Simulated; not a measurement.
A calculation on rock-salt SrSe returned lattice constant a 6.290 Å, bulk modulus 43.9 GPa, cohesive energy 4.45 eV/atom, formation enthalpy -2.117 eV/atom.

For reference: lattice constant a 6.234 Å (measured, room temperature, no zero-point or thermal correction; as tabulated in Lucero et al. (2012), arXiv:1111.4515); formation enthalpy -1.999 eV/atom (measured, 298 K, copied from a table, unchecked, not corrected to a static lattice; as tabulated in the CRC Handbook).

**Question.** Which level of theory produced these numbers?
(A) revPBE
(B) r²SCAN
(C) rVV10
(D) PBE0-D3(BJ)

**Answer.** C, rVV10

The others give: revPBE 6.360 Å, 37.8 GPa, 3.91 eV/atom, -2.017 eV/atom; PBE0-D3(BJ) 6.178 Å, 48.5 GPa, 4.62 eV/atom, -2.376 eV/atom; r²SCAN 6.274 Å, 44.8 GPa, 4.54 eV/atom, -2.380 eV/atom.

Unless a cell is named, each level is at its own relaxed cell (PBE0-D3(BJ) 29.48, r²SCAN 30.86, revPBE 32.15, rVV10 31.11 Å³/atom).

Caveats: an element that serves as reference has a cell well above its measured volume (revPBE, r²SCAN). The program's density-functional and Hartree–Fock values are scalar-relativistic unless marked +SOC, with PAW data made under PBE.
